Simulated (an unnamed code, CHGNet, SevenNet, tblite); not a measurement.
Ladder of methods for the TA phonon frequency at L of zinc-blende CuI

Reference value: 45 cm⁻¹ (measured, 9 K, no zero-point or thermal correction; as tabulated in arXiv:2305.18931).

```csv
level (code),value (cm⁻¹),cell (Å³/atom),difference (%)
GFN1-xTB (tblite),45,29.75,0.0
GFN2-xTB (tblite),36,27.68,-20
CHGNet-r²SCAN (CHGNet),21,27.21,-53
SevenNet-0 (SevenNet),39,27.73,-13.3
LDA (unnamed code),39,25.18,-13.3
PBE (unnamed code),37,28.08,-17.8
r²SCAN (unnamed code),37,27.31,-17.8
```

Closest of these to the reference: GFN1-xTB (0.0 %). Farthest off: CHGNet-r²SCAN (-53 %). Of these only GFN1-xTB lands within 5 %.

The measured value isn't corrected to a static lattice, so vibrations enter the comparison.  GFN1-xTB, GFN2-xTB: the method was fitted mainly to molecules. GFN1-xTB, GFN2-xTB: the run uses a supercell at the zone centre in place of a k mesh. Each level is taken at its own relaxed cell, except GFN2-xTB, which was run at the unrelaxed starting cell. Cutoffs and k meshes differ between the levels. The unnamed code's density-functional and Hartree–Fock values are scalar-relativistic unless marked +SOC, with PAW data made under PBE.

Machine-learned potentials (CHGNet-r²SCAN, SevenNet-0) are trained on DFT data, which may include these solids.

Differences are worked out from the printed values.

The unnamed code is a program for electronic structure.
